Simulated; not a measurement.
# AlBH (quartet): r2SCAN, PBE0 over a scan of the distance B1–Al2, 6-31G

Aim: run AlBH (quartet) with these functionals over a scan of the distance B1–Al2, and hold them against the top wave-function level at the same points.

Program: an electronic-structure code, Gaussian basis. Level of theory: 6-31G, all electrons in the functionals. These are calculated values, not measurements.

Plan: r2SCAN, PBE0, at 1.569 Å; 1.782 Å; 1.941 Å; 2.171 Å; 2.321 Å; 2.720 Å; 3.141 Å; 3.529 Å; 4.184 Å; 5.129 Å; 6.508 Å.

26 further runs of the same task are left out: 22 that didn't finish, 4 set aside as unsound or not needed.

## 1. The geometry

The geometry derives from a PBE0/def2-TZVP stationary point (not a proven minimum). One bond is set to the value named and the two fragments are kept rigid.

3 atoms, charge 0, spin multiplicity 4.

Atoms are counted from 1 here; the program's logs count them from 0.

Bond lengths: B1–Al2 1.941 Å, B1–H3 1.185 Å. Angles: Al2–B1–H3 180.0°.

No dispersion term is added.

The geometry shown and the zero of energy belong to the point 1.941 Å. The yardstick, FCI, and other wave-function levels (R restricted, U unrestricted, valence and pair active spaces) come from earlier runs.

## 2. r2SCAN, 1.569 Å

Input file in.yaml:

```yaml
crystal:
  periodic: [false, false, false]
  atoms:
    - {symbol: B, position_ang: [0.000000, 0.000000, 0.127967]}
    - {symbol: Al, position_ang: [0.000000, 0.000000, -1.441033]}
    - {symbol: H, position_ang: [0.000000, 0.000000, 1.313067]}
basis:
  gaussian: {orbitals: 6-31G}
magnetization: {spin_polarized: true, initial_magnetization: 3}
hamiltonian: {xc: {name: r2SCAN}}
output: {forces: true}
```

Started as:

```sh
$ dft run in.yaml --threads 1 --pin off --events-out ev --progress --plain --max-ram 2393MiB
```

Output:

```text
Functional definition: r2SCAN
  name "r2SCAN"
  cite "Furness, Kaplan, Ning, Perdew & Sun, J. Phys. Chem. Lett. 11, 8208 (2020) doi:10.1021/acs.jpclett.0c02405"
  cite "Furness, Kaplan, Ning, Perdew & Sun, J. Phys. Chem. Lett. 11, 9248 (2020) doi:10.1021/acs.jpclett.0c03077"
  parent r2scan
  parameter k0 = 0.174
  parameter k1 = 0.065
  parameter a1 = 4.9479
  exchange = r2scan_x(k0 = k0, k1 = k1, a1 = a1)
  correlation = r2scan_c
296 factors; integrals over basis functions are off by at most 2.2e-4 eV
mean field evaluation 1: about -7277.8748 eV, gradient 1.9e1 eV
mean field evaluation 2: about -7271.1141 eV, gradient 2.9e1 eV
mean field evaluation 4: about -7281.1013 eV, gradient 5.1e-1 eV
mean field evaluation 8: about -7281.1004 eV, gradient 3.2e-3 eV
mean field -7281.10043940 eV, -267.5755058408 hartree, gradient 2.1e-5 eV, S^2 3.755380; 0 other end points of the search recorded, 0 dependent functions left out
the calculation of the forces begins
reference -7281.10045250 eV, -267.5755063222 hartree; 11, 8 occupied and 13, 16 virtual orbitals, 296 factors
Total energy: -7281.10045250 eV, -267.5755063222 hartree
Atom 0 at     0.000000     0.000000     0.127967 Å, force     0.000000     0.000000    14.958343 eV/Å
Atom 1 at     0.000000     0.000000    -1.441033 Å, force    -0.000000    -0.000000   -14.965956 eV/Å
Atom 2 at     0.000000     0.000000     1.313067 Å, force    -0.000000    -0.000000     0.007613 eV/Å
Dipole moment:    -0.000000    -0.000000    -0.281046 e Å
```

It took 1.8 s on 1 thread of Arm Neoverse V1, shared host.

From the report: ⟨S²⟩ of the determinant 3.755 (pure quartet: 3.75).

## 3. r2SCAN, 1.782 Å

Input file in.yaml:

```yaml
crystal:
  periodic: [false, false, false]
  atoms:
    - {symbol: B, position_ang: [0.000000, 0.000000, 0.198967]}
    - {symbol: Al, position_ang: [0.000000, 0.000000, -1.583033]}
    - {symbol: H, position_ang: [0.000000, 0.000000, 1.384067]}
basis:
  gaussian: {orbitals: 6-31G}
magnetization: {spin_polarized: true, initial_magnetization: 3}
hamiltonian: {xc: {name: r2SCAN}}
```

Launched as before.

Output:

```text
Functional definition: r2SCAN
  name "r2SCAN"
  cite "Furness, Kaplan, Ning, Perdew & Sun, J. Phys. Chem. Lett. 11, 8208 (2020) doi:10.1021/acs.jpclett.0c02405"
  cite "Furness, Kaplan, Ning, Perdew & Sun, J. Phys. Chem. Lett. 11, 9248 (2020) doi:10.1021/acs.jpclett.0c03077"
  parent r2scan
  parameter k0 = 0.174
  parameter k1 = 0.065
  parameter a1 = 4.9479
  exchange = r2scan_x(k0 = k0, k1 = k1, a1 = a1)
  correlation = r2scan_c
296 factors; integrals over basis functions are off by at most 2.4e-4 eV
mean field evaluation 1: about -7280.0369 eV, gradient 1.8e1 eV
mean field evaluation 2: about -7271.5022 eV, gradient 3.0e1 eV
mean field evaluation 4: about -7283.0410 eV, gradient 5.5e-1 eV
mean field evaluation 8: about -7283.0411 eV, gradient 4.0e-3 eV
mean field evaluation 16: about -7283.0411 eV, gradient 5.9e-6 eV
mean field -7283.04113002 eV, -267.6468249057 hartree, gradient 5.9e-6 eV, S^2 3.756045; 0 other end points of the search recorded, 0 dependent functions left out
reference -7283.04114301 eV, -267.6468253829 hartree; 11, 8 occupied and 13, 16 virtual orbitals, 296 factors
Total energy: -7283.04114301 eV, -267.6468253829 hartree
```

It took 1.5 s on 1 thread of Arm Neoverse V1, shared host.

From the report: ⟨S²⟩ of the determinant 3.756 (pure quartet: 3.75).

## 4. r2SCAN, 1.941 Å

Input file in.yaml:

```yaml
crystal:
  periodic: [false, false, false]
  atoms:
    - {symbol: B, position_ang: [0.000000, 0.000000, 0.251900]}
    - {symbol: Al, position_ang: [0.000000, 0.000000, -1.688900]}
    - {symbol: H, position_ang: [0.000000, 0.000000, 1.437000]}
basis:
  gaussian: {orbitals: 6-31G}
magnetization: {spin_polarized: true, initial_magnetization: 3}
hamiltonian: {xc: {name: r2SCAN}}
output: {forces: true}
```

Same command.

Output, shortened:

```text
Functional definition: r2SCAN
  name "r2SCAN"
  cite "Furness, Kaplan, Ning, Perdew & Sun, J. Phys. Chem. Lett. 11, 8208 (2020) doi:10.1021/acs.jpclett.0c02405"
  cite "Furness, Kaplan, Ning, Perdew & Sun, J. Phys. Chem. Lett. 11, 9248 (2020) doi:10.1021/acs.jpclett.0c03077"
  parent r2scan
[...]
296 factors; integrals over basis functions are off by at most 2.5e-4 eV
[...]
mean field -7283.41072061 eV, -267.6604071094 hartree, gradient 5.2e-5 eV, S^2 3.757233; 0 other end points of the search recorded, 0 dependent functions left out
[...]
reference -7283.41073353 eV, -267.6604075841 hartree; 11, 8 occupied and 13, 16 virtual orbitals, 296 factors
Total energy: -7283.41073353 eV, -267.6604075841 hartree
Atom 0 at     0.000000     0.000000     0.251900 Å, force     0.000000     0.000000     0.459878 eV/Å
Atom 1 at     0.000000     0.000000    -1.688900 Å, force    -0.000000    -0.000000    -0.530517 eV/Å
Atom 2 at     0.000000     0.000000     1.437000 Å, force    -0.000000    -0.000000     0.070639 eV/Å
Dipole moment:     0.000000     0.000000    -0.304488 e Å
```

Run time: 1.7 s. Hardware: 1 thread of Arm Neoverse V1, shared host.

From the report: ⟨S²⟩ of the determinant 3.757 (pure quartet: 3.75).

## 5. r2SCAN, 2.171 Å

Input file in.yaml:

```yaml
crystal:
  periodic: [false, false, false]
  atoms:
    - {symbol: B, position_ang: [0.000000, 0.000000, 0.328633]}
    - {symbol: Al, position_ang: [0.000000, 0.000000, -1.842367]}
    - {symbol: H, position_ang: [0.000000, 0.000000, 1.513733]}
basis:
  gaussian: {orbitals: 6-31G}
magnetization: {spin_polarized: true, initial_magnetization: 3}
hamiltonian: {xc: {name: r2SCAN}}
output: {forces: true}
```

Launched as before.

Output, shortened:

```text
Functional definition: r2SCAN
  name "r2SCAN"
  cite "Furness, Kaplan, Ning, Perdew & Sun, J. Phys. Chem. Lett. 11, 8208 (2020) doi:10.1021/acs.jpclett.0c02405"
  cite "Furness, Kaplan, Ning, Perdew & Sun, J. Phys. Chem. Lett. 11, 9248 (2020) doi:10.1021/acs.jpclett.0c03077"
  parent r2scan
[...]
296 factors; integrals over basis functions are off by at most 2.5e-4 eV
[...]
mean field -7283.17245440 eV, -267.6516509877 hartree, gradient 2.6e-5 eV, S^2 3.761467; 0 other end points of the search recorded, 0 dependent functions left out
[...]
reference -7283.17246733 eV, -267.6516514628 hartree; 11, 8 occupied and 13, 16 virtual orbitals, 296 factors
Total energy: -7283.17246733 eV, -267.6516514628 hartree
Atom 0 at     0.000000     0.000000     0.328633 Å, force     0.000000     0.000000    -2.249759 eV/Å
Atom 1 at     0.000000     0.000000    -1.842367 Å, force    -0.000000    -0.000000     2.143606 eV/Å
Atom 2 at     0.000000     0.000000     1.513733 Å, force    -0.000000    -0.000000     0.106153 eV/Å
Dipole moment:    -0.000000     0.000000    -0.323321 e Å
```

Wall time 1.8 s (1 thread of Arm Neoverse V1, shared host).

From the report: ⟨S²⟩ of the determinant 3.761 (pure quartet: 3.75).

From 1.941 Å: +5.5 kcal/mol.

## 6. r2SCAN, 2.321 Å

Input file in.yaml:

```yaml
crystal:
  periodic: [false, false, false]
  atoms:
    - {symbol: B, position_ang: [0.000000, 0.000000, 0.378633]}
    - {symbol: Al, position_ang: [0.000000, 0.000000, -1.942367]}
    - {symbol: H, position_ang: [0.000000, 0.000000, 1.563733]}
basis:
  gaussian: {orbitals: 6-31G}
magnetization: {spin_polarized: true, initial_magnetization: 3}
hamiltonian: {xc: {name: r2SCAN}}
```

Same command.

Output:

```text
Functional definition: r2SCAN
  name "r2SCAN"
  cite "Furness, Kaplan, Ning, Perdew & Sun, J. Phys. Chem. Lett. 11, 8208 (2020) doi:10.1021/acs.jpclett.0c02405"
  cite "Furness, Kaplan, Ning, Perdew & Sun, J. Phys. Chem. Lett. 11, 9248 (2020) doi:10.1021/acs.jpclett.0c03077"
  parent r2scan
  parameter k0 = 0.174
  parameter k1 = 0.065
  parameter a1 = 4.9479
  exchange = r2scan_x(k0 = k0, k1 = k1, a1 = a1)
  correlation = r2scan_c
296 factors; integrals over basis functions are off by at most 2.5e-4 eV
mean field evaluation 1: about -7279.3732 eV, gradient 1.7e1 eV
mean field evaluation 2: about -7263.5938 eV, gradient 3.3e1 eV
mean field evaluation 4: about -7282.7817 eV, gradient 1.2e0 eV
mean field evaluation 8: about -7282.7989 eV, gradient 5.7e-2 eV
mean field evaluation 16: about -7282.7990 eV, gradient 3.4e-5 eV
mean field -7282.79899129 eV, -267.6379264713 hartree, gradient 3.4e-5 eV, S^2 3.766945; 0 other end points of the search recorded, 0 dependent functions left out
reference -7282.79900428 eV, -267.6379269488 hartree; 11, 8 occupied and 13, 16 virtual orbitals, 296 factors
Total energy: -7282.79900428 eV, -267.6379269488 hartree
```

It took 1.6 s on 1 thread of Arm Neoverse V1, shared host.

From the report: ⟨S²⟩ of the determinant 3.767 (pure quartet: 3.75).

From 1.941 Å: +14.1 kcal/mol.

## 7. r2SCAN, 2.720 Å

Input file in.yaml:

```yaml
crystal:
  periodic: [false, false, false]
  atoms:
    - {symbol: B, position_ang: [0.000000, 0.000000, 0.511633]}
    - {symbol: Al, position_ang: [0.000000, 0.000000, -2.208367]}
    - {symbol: H, position_ang: [0.000000, 0.000000, 1.696733]}
basis:
  gaussian: {orbitals: 6-31G}
magnetization: {spin_polarized: true, initial_magnetization: 3}
hamiltonian: {xc: {name: r2SCAN}}
output: {forces: true}
```

The command is unchanged.

Output, shortened:

```text
Functional definition: r2SCAN
  name "r2SCAN"
  cite "Furness, Kaplan, Ning, Perdew & Sun, J. Phys. Chem. Lett. 11, 8208 (2020) doi:10.1021/acs.jpclett.0c02405"
  cite "Furness, Kaplan, Ning, Perdew & Sun, J. Phys. Chem. Lett. 11, 9248 (2020) doi:10.1021/acs.jpclett.0c03077"
  parent r2scan
[...]
296 factors; integrals over basis functions are off by at most 2.5e-4 eV
[...]
mean field -7281.74064231 eV, -267.5990328638 hartree, gradient 5.9e-5 eV, S^2 3.778208; 6 other end points of the search recorded, 0 dependent functions left out
[...]
reference -7281.74065525 eV, -267.5990333392 hartree; 11, 8 occupied and 13, 16 virtual orbitals, 296 factors
Total energy: -7281.74065525 eV, -267.5990333392 hartree
Atom 0 at     0.000000     0.000000     0.511633 Å, force     0.000000    -0.000000    -2.495313 eV/Å
Atom 1 at     0.000000     0.000000    -2.208367 Å, force    -0.000000     0.000000     2.350300 eV/Å
Atom 2 at     0.000000     0.000000     1.696733 Å, force    -0.000000     0.000000     0.145014 eV/Å
Dipole moment:     0.000000     0.000000    -0.416059 e Å
```

Wall time 3.7 s (1 thread of Arm Neoverse V1, shared host).

From the report: ⟨S²⟩ of the determinant 3.778 (pure quartet: 3.75).

From 1.941 Å: +38.5 kcal/mol.

## 8. r2SCAN, 3.141 Å

Input file in.yaml:

```yaml
crystal:
  periodic: [false, false, false]
  atoms:
    - {symbol: B, position_ang: [0.000000, 0.000000, 0.651967]}
    - {symbol: Al, position_ang: [0.000000, 0.000000, -2.489033]}
    - {symbol: H, position_ang: [0.000000, 0.000000, 1.837067]}
basis:
  gaussian: {orbitals: 6-31G}
magnetization: {spin_polarized: true, initial_magnetization: 3}
hamiltonian: {xc: {name: r2SCAN}}
output: {forces: true}
```

Same command.

Output, shortened:

```text
Functional definition: r2SCAN
  name "r2SCAN"
  cite "Furness, Kaplan, Ning, Perdew & Sun, J. Phys. Chem. Lett. 11, 8208 (2020) doi:10.1021/acs.jpclett.0c02405"
  cite "Furness, Kaplan, Ning, Perdew & Sun, J. Phys. Chem. Lett. 11, 9248 (2020) doi:10.1021/acs.jpclett.0c03077"
  parent r2scan
[...]
296 factors; integrals over basis functions are off by at most 2.6e-4 eV
[...]
mean field -7280.91902705 eV, -267.5688390597 hartree, gradient 1.3e-5 eV, S^2 3.767835; 9 other end points of the search recorded, 0 dependent functions left out
[...]
reference -7280.91904027 eV, -267.5688395458 hartree; 11, 8 occupied and 13, 16 virtual orbitals, 296 factors
Total energy: -7280.91904027 eV, -267.5688395458 hartree
Atom 0 at     0.000000     0.000000     0.651967 Å, force     0.000000    -0.000000    -1.768117 eV/Å
Atom 1 at     0.000000     0.000000    -2.489033 Å, force    -0.000000     0.000000     1.569061 eV/Å
Atom 2 at     0.000000     0.000000     1.837067 Å, force    -0.000000     0.000000     0.199055 eV/Å
Dipole moment:    -0.000000     0.000000    -0.474183 e Å
```

Run time: 8 s. Hardware: 1 thread of Arm Neoverse V1, shared host.

From the report: ⟨S²⟩ of the determinant 3.768 (pure quartet: 3.75).

From 1.941 Å: +57.5 kcal/mol.

## 9. r2SCAN, 3.529 Å

Input file in.yaml:

```yaml
crystal:
  periodic: [false, false, false]
  atoms:
    - {symbol: B, position_ang: [0.000000, 0.000000, 0.781300]}
    - {symbol: Al, position_ang: [0.000000, 0.000000, -2.747700]}
    - {symbol: H, position_ang: [0.000000, 0.000000, 1.966400]}
basis:
  gaussian: {orbitals: 6-31G}
magnetization: {spin_polarized: true, initial_magnetization: 3}
hamiltonian: {xc: {name: r2SCAN}}
```

The command is unchanged.

Output, shortened:

```text
Functional definition: r2SCAN
  name "r2SCAN"
  cite "Furness, Kaplan, Ning, Perdew & Sun, J. Phys. Chem. Lett. 11, 8208 (2020) doi:10.1021/acs.jpclett.0c02405"
  cite "Furness, Kaplan, Ning, Perdew & Sun, J. Phys. Chem. Lett. 11, 9248 (2020) doi:10.1021/acs.jpclett.0c03077"
  parent r2scan
[...]
296 factors; integrals over basis functions are off by at most 2.6e-4 eV
[...]
mean field -7280.43406139 eV, -267.5510169005 hartree, gradient 2.4e-6 eV, S^2 3.757768; 12 other end points of the search recorded, 0 dependent functions left out
reference -7280.43407481 eV, -267.5510173937 hartree; 11, 8 occupied and 13, 16 virtual orbitals, 296 factors
Total energy: -7280.43407481 eV, -267.5510173937 hartree
```

Wall time 15 s (1 thread of Arm Neoverse V1, shared host).

From the report: ⟨S²⟩ of the determinant 3.758 (pure quartet: 3.75).

From 1.941 Å: +68.6 kcal/mol.

## 10. r2SCAN, 4.184 Å

Input file in.yaml:

```yaml
crystal:
  periodic: [false, false, false]
  atoms:
    - {symbol: B, position_ang: [0.000000, 0.000000, 0.999633]}
    - {symbol: Al, position_ang: [0.000000, 0.000000, -3.184367]}
    - {symbol: H, position_ang: [0.000000, 0.000000, 2.184733]}
basis:
  gaussian: {orbitals: 6-31G}
magnetization: {spin_polarized: true, initial_magnetization: 3}
hamiltonian: {xc: {name: r2SCAN}}
output: {forces: true}
```

The command is unchanged.

Output, shortened:

```text
Functional definition: r2SCAN
  name "r2SCAN"
  cite "Furness, Kaplan, Ning, Perdew & Sun, J. Phys. Chem. Lett. 11, 8208 (2020) doi:10.1021/acs.jpclett.0c02405"
  cite "Furness, Kaplan, Ning, Perdew & Sun, J. Phys. Chem. Lett. 11, 9248 (2020) doi:10.1021/acs.jpclett.0c03077"
  parent r2scan
[...]
296 factors; integrals over basis functions are off by at most 2.6e-4 eV
[...]
mean field -7280.12586578 eV, -267.5396909209 hartree, gradient 7.1e-6 eV, S^2 3.751539; 13 other end points of the search recorded, 0 dependent functions left out
[...]
reference -7280.12588028 eV, -267.5396914537 hartree; 11, 8 occupied and 13, 16 virtual orbitals, 296 factors
Total energy: -7280.12588028 eV, -267.5396914537 hartree
Atom 0 at     0.000000     0.000000     0.999633 Å, force     0.000000    -0.000000    -0.533505 eV/Å
Atom 1 at     0.000000     0.000000    -3.184367 Å, force     0.000000     0.000000     0.229445 eV/Å
Atom 2 at     0.000000     0.000000     2.184733 Å, force    -0.000000     0.000000     0.304060 eV/Å
Dipole moment:    -0.000000    -0.000000    -0.290233 e Å
```

Run time: 9.5 s. Hardware: 1 thread of Arm Neoverse V1, shared host.

From the report: ⟨S²⟩ of the determinant 3.752 (pure quartet: 3.75).

From 1.941 Å: +75.8 kcal/mol.

## 11. r2SCAN, 5.129 Å

Input file in.yaml:

```yaml
crystal:
  periodic: [false, false, false]
  atoms:
    - {symbol: B, position_ang: [0.000000, 0.000000, 1.314633]}
    - {symbol: Al, position_ang: [0.000000, 0.000000, -3.814367]}
    - {symbol: H, position_ang: [0.000000, 0.000000, 2.499733]}
basis:
  gaussian: {orbitals: 6-31G}
magnetization: {spin_polarized: true, initial_magnetization: 3}
hamiltonian: {xc: {name: r2SCAN}}
output: {forces: true}
```

Same command.

Output, shortened:

```text
Functional definition: r2SCAN
  name "r2SCAN"
  cite "Furness, Kaplan, Ning, Perdew & Sun, J. Phys. Chem. Lett. 11, 8208 (2020) doi:10.1021/acs.jpclett.0c02405"
  cite "Furness, Kaplan, Ning, Perdew & Sun, J. Phys. Chem. Lett. 11, 9248 (2020) doi:10.1021/acs.jpclett.0c03077"
  parent r2scan
[...]
296 factors; integrals over basis functions are off by at most 2.6e-4 eV
[...]
mean field -7280.02000348 eV, -267.5358005530 hartree, gradient 8.4e-6 eV, S^2 3.750654; 14 other end points of the search recorded, 0 dependent functions left out
[...]
reference -7280.02001899 eV, -267.5358011230 hartree; 11, 8 occupied and 13, 16 virtual orbitals, 296 factors
Total energy: -7280.02001899 eV, -267.5358011230 hartree
Atom 0 at     0.000000     0.000000     1.314633 Å, force    -0.000000    -0.000000    -0.371406 eV/Å
Atom 1 at     0.000000     0.000000    -3.814367 Å, force     0.000000     0.000000     0.046038 eV/Å
Atom 2 at     0.000000     0.000000     2.499733 Å, force     0.000000     0.000000     0.325368 eV/Å
Dipole moment:    -0.000000     0.000000    -0.130078 e Å
```

Run time: 24 s. Hardware: 1 thread of Arm Neoverse V1, shared host.

From the report: ⟨S²⟩ of the determinant 3.751 (pure quartet: 3.75).

From 1.941 Å: +78.2 kcal/mol.

## 12. r2SCAN, 6.508 Å

Input file in.yaml:

```yaml
crystal:
  periodic: [false, false, false]
  atoms:
    - {symbol: B, position_ang: [0.000000, 0.000000, 1.774300]}
    - {symbol: Al, position_ang: [0.000000, 0.000000, -4.733700]}
    - {symbol: H, position_ang: [0.000000, 0.000000, 2.959400]}
basis:
  gaussian: {orbitals: 6-31G}
magnetization: {spin_polarized: true, initial_magnetization: 3}
hamiltonian: {xc: {name: r2SCAN}}
```

Launched as before.

Output, shortened:

```text
Functional definition: r2SCAN
  name "r2SCAN"
  cite "Furness, Kaplan, Ning, Perdew & Sun, J. Phys. Chem. Lett. 11, 8208 (2020) doi:10.1021/acs.jpclett.0c02405"
  cite "Furness, Kaplan, Ning, Perdew & Sun, J. Phys. Chem. Lett. 11, 9248 (2020) doi:10.1021/acs.jpclett.0c03077"
  parent r2scan
[...]
296 factors; integrals over basis functions are off by at most 2.6e-4 eV
[...]
mean field -7279.99502249 eV, -267.5348825187 hartree, gradient 4.1e-6 eV, S^2 3.750552; 14 other end points of the search recorded, 0 dependent functions left out
reference -7279.99503938 eV, -267.5348831395 hartree; 11, 8 occupied and 13, 16 virtual orbitals, 296 factors
Total energy: -7279.99503938 eV, -267.5348831395 hartree
```

It took 16 s on 1 thread of Arm Neoverse V1, shared host.

From the report: ⟨S²⟩ of the determinant 3.751 (pure quartet: 3.75).

From 1.941 Å: +78.8 kcal/mol.

## 13. PBE0, 1.569 Å

Input file in.yaml:

```yaml
crystal:
  periodic: [false, false, false]
  atoms:
    - {symbol: B, position_ang: [0.000000, 0.000000, 0.127967]}
    - {symbol: Al, position_ang: [0.000000, 0.000000, -1.441033]}
    - {symbol: H, position_ang: [0.000000, 0.000000, 1.313067]}
basis:
  gaussian: {orbitals: 6-31G}
magnetization: {spin_polarized: true, initial_magnetization: 3}
hamiltonian: {xc: {name: PBE0}}
output: {forces: true, orbitals: {seedname: orbitals}}
```

The command is unchanged.

Output, shortened:

```text
Functional definition: PBE0
  name "PBE0"
  cite "Adamo & Barone, J. Chem. Phys. 110, 6158 (1999) doi:10.1063/1.478522"
  cite "Perdew, Burke & Ernzerhof, Phys. Rev. Lett. 77, 3865 (1996) doi:10.1103/PhysRevLett.77.3865"
  parent pbe
[...]
296 factors; integrals over basis functions are off by at most 2.2e-4 eV
[...]
mean field -7278.18717028 eV, -267.4684451752 hartree, gradient 2.5e-5 eV, S^2 3.752998; 0 other end points of the search recorded, 0 dependent functions left out
[...]
reference -7278.18719531 eV, -267.4684460952 hartree; 11, 8 occupied and 13, 16 virtual orbitals, 296 factors
Total energy: -7278.18719531 eV, -267.4684460952 hartree
Atom 0 at     0.000000     0.000000     0.127967 Å, force    -0.000000    -0.000000    14.748775 eV/Å
Atom 1 at     0.000000     0.000000    -1.441033 Å, force     0.000000     0.000000   -14.731537 eV/Å
Atom 2 at     0.000000     0.000000     1.313067 Å, force     0.000000     0.000000    -0.017238 eV/Å
Dipole moment:    -0.000000    -0.000000    -0.262430 e Å
```

Run time: 1 s. Hardware: 1 thread of Arm Neoverse V1, shared host.

From the report: ⟨S²⟩ of the determinant 3.753 (pure quartet: 3.75).

(Part 1 of 2 ends here.)
